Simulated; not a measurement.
# NaC (quartet): one geometry, many settings, part 2 of 2

Gaussian basis; the settings change from run to run.

## (10) CCSDT on ROHF/6-31++G**

Contents of in.yaml:

```yaml
crystal:
  periodic: [false, false, false]
  atoms:
    - {symbol: C, position_ang: [0.000000, 0.000000, 0.000000]}
    - {symbol: Na, position_ang: [0.000000, 0.000000, 2.280800]}
basis:
  gaussian: {orbitals: "6-31++G**", point_charges: [{charge: -1.00, position_ang: [3.950, 0.531, -0.067]}]}
magnetization: {spin_polarized: false, initial_magnetization: 3}
hamiltonian: {pseudopotentials: {relativity: none}}
correlation: {method: ccsdt, electrons: outside_noble_gas}
accuracy: high
```

Command:

```bash
$ dft run in.yaml --threads 1 --pin off --events-out ev --progress --plain --max-ram 2393MiB
```

Output:

```text
Functional definition: HF
  name "HF"
  cite "Fock, Z. Phys. 61, 126 (1930) doi:10.1007/BF01340294"
  parent pbe
  exchange = exact_x
  correlation = 0
694 factors; integrals over basis functions are off by at most 3.1e-9 eV
mean field evaluation 1: about -5429.7882 eV, gradient 8.2e0 eV
mean field evaluation 2: about -5429.7958 eV, gradient 8.2e0 eV
mean field evaluation 4: about -5429.6580 eV, gradient 9.4e0 eV
mean field evaluation 8: about -5429.8790 eV, gradient 7.3e0 eV
mean field evaluation 16: about -5430.2270 eV, gradient 6.4e-7 eV
mean field evaluation 32: about -5426.5908 eV, gradient 1.3e1 eV
mean field evaluation 64: about -5429.1255 eV, gradient 1.2e-3 eV
mean field evaluation 96: about -5428.3521 eV, gradient 3.1e-2 eV
mean field -5430.22699936 eV, -199.5571614864 hartree, gradient 2.4e-8 eV, S^2 3.750000; 3 other end points of the search recorded, 0 dependent functions left out
mean field evaluation 128: about -5429.4871 eV, gradient 2.5e0 eV
determinant -5430.22699936 eV, -199.5571614864 hartree, with singles and doubles -5432.64440280 eV, -199.6459994244 hartree
determinant -5429.18628953 eV, -199.5189161055 hartree, with singles and doubles -5431.31999352 eV, -199.5973282811 hartree
determinant -5429.12552006 eV, -199.5166828688 hartree, with singles and doubles -5431.24029686 eV, -199.5943994825 hartree
6 core orbitals not correlated: weight in the atoms' cores, before any rotation towards them, 1.000 or more for the frozen orbitals, at most 0.000 for the correlated occupied ones
reference -5430.22699936 eV, -199.5571614864 hartree; 4, 1 occupied and 32, 35 virtual orbitals, 694 factors
second order -1.98539328 eV of doubles, -0.02314640 eV of singles
cycle   1  -2.32057757 eV  change   -3.1e-1 eV  update   5.6e-2
cycle   2  -2.45873274 eV  change   -1.4e-1 eV  update   2.9e-2
cycle   3  -2.53330487 eV  change   -7.5e-2 eV  update   2.3e-2
cycle   4  -2.53660002 eV  change   -3.3e-3 eV  update   1.1e-2
cycle   5  -2.53656437 eV  change    3.6e-5 eV  update   8.2e-3
cycle   6  -2.53938212 eV  change   -2.8e-3 eV  update   4.3e-3
cycle   7  -2.53933877 eV  change    4.3e-5 eV  update   2.8e-3
cycle   8  -2.53882268 eV  change    5.2e-4 eV  update   1.6e-3
cycle   9  -2.53924530 eV  change   -4.2e-4 eV  update   1.1e-3
cycle  10  -2.53949183 eV  change   -2.5e-4 eV  update   6.9e-4
cycle  11  -2.53931616 eV  change    1.8e-4 eV  update   4.3e-4
cycle  12  -2.53925636 eV  change    6.0e-5 eV  update   2.9e-4
cycle  13  -2.53927571 eV  change   -1.9e-5 eV  update   2.0e-4
cycle  14  -2.53925251 eV  change    2.3e-5 eV  update   1.4e-4
cycle  15  -2.53928541 eV  change   -3.3e-5 eV  update   7.6e-5
cycle  16  -2.53930867 eV  change   -2.3e-5 eV  update   6.1e-5
cycle  17  -2.53931347 eV  change   -4.8e-6 eV  update   3.4e-5
cycle  18  -2.53931267 eV  change    8.0e-7 eV  update   1.8e-5
cycle  19  -2.53930990 eV  change    2.8e-6 eV  update   1.0e-5
cycle  20  -2.53930626 eV  change    3.6e-6 eV  update   5.9e-6
cycle  21  -2.53930324 eV  change    3.0e-6 eV  update   4.3e-6
cycle  22  -2.53930226 eV  change    9.9e-7 eV  update   3.9e-6
cycle  23  -2.53930237 eV  change   -1.1e-7 eV  update   2.1e-6
cycle  24  -2.53930251 eV  change   -1.4e-7 eV  update   1.4e-6
cycle  25  -2.53930276 eV  change   -2.5e-7 eV  update   9.3e-7
cycle  26  -2.53930282 eV  change   -5.9e-8 eV  update   5.4e-7
cycle  27  -2.53930283 eV  change   -7.8e-9 eV  update   4.0e-7
cycle  28  -2.53930282 eV  change    1.1e-8 eV  update   3.6e-7
cycle  29  -2.53930279 eV  change    2.7e-8 eV  update   2.6e-7
cycle  30  -2.53930279 eV  change   -2.7e-9 eV  update   2.9e-7
cycle  31  -2.53930273 eV  change    6.1e-8 eV  update   1.3e-7
cycle  32  -2.53930273 eV  change    4.2e-9 eV  update   1.6e-7
cycle  33  -2.53930272 eV  change    5.3e-9 eV  update   1.3e-7
cycle  34  -2.53930272 eV  change   -2.4e-9 eV  update   1.1e-7
cycle  35  -2.53930273 eV  change   -1.8e-9 eV  update   8.2e-8
cycle  36  -2.53930273 eV  change   -1.8e-9 eV  update   1.9e-8
cycle  37  -2.53930273 eV  change  -4.2e-10 eV  update   7.8e-9
cycle  38  -2.53930273 eV  change  -3.3e-10 eV  update   4.7e-9
cycle  39  -2.53930273 eV  change   7.0e-10 eV  update   5.3e-9
cycle  40  -2.53930273 eV  change  -4.5e-11 eV  update   5.5e-9
cycle  41  -2.53930273 eV  change  -1.5e-10 eV  update   4.0e-9
cycle  42  -2.53930273 eV  change  -3.1e-10 eV  update   2.3e-9
cycle  43  -2.53930273 eV  change  -2.9e-10 eV  update   3.6e-9
cycle  44  -2.53930273 eV  change  -1.1e-10 eV  update   2.7e-9
cycle  45  -2.53930273 eV  change  -5.6e-11 eV  update   1.9e-9
cycle  46  -2.53930273 eV  change  -1.9e-11 eV  update  6.3e-10
cycle  47  -2.53930273 eV  change   1.2e-11 eV  update  2.8e-10
Total energy: -5432.76630209 eV, -199.6504791405 hartree
```

Run time: 16 s. Hardware: 1 thread of Arm Neoverse V1, shared host.

From the report: correlation -2.5393 eV; T1 0.038; largest double amplitude 0.03.

## (11) All runs side by side

 † marks a result that the program doubts.

```
                                          level         correlated  functions  energy (eV)    time
                             CASCI(5,6)/6-31G †                            22   -5430.3407  0.39 s
                            CCSD on UHF/pcseg-2            valence         49   -5434.3064   3.3 s
                     CCSD(T) on UHF/aug-cc-pVDZ            valence         50   -5433.7945   1.5 s
              HF/6-31G* (beside a point charge)                            34   -5429.8025  0.72 s
                       BCCD(T) on UHF/6-31++G**                all         42   -5433.2441   1.9 s
                          CCSDT on UHF/def2-SVP  outside noble gas         29   -5430.6331   3.9 s
                                    HF/def2-SVP                            29   -5428.3398  0.18 s
                         MRCISD+Q(5,7)/def2-SVP  outside noble gas         29   -5430.6240   1.5 s
CCSDT on ROHF/6-31++G** (beside a point charge)  outside noble gas         42   -5432.7663    16 s
```

## (12) What came out

The summary covers parts 1 to 2.

| quantity | value |
| --- | --- |
| runs | 9 |
| quickest | HF/def2-SVP, 0.18 s |
| slowest | CCSDT on ROHF/6-31++G** (beside a point charge), 16 s |

In words: Total energies in different bases, with other cores or another treatment of relativity can't be set against each other. CCSDT on ROHF/6-31++G** (beside a point charge) took 86 times as long as HF/def2-SVP; the jobs differ in more than the method.
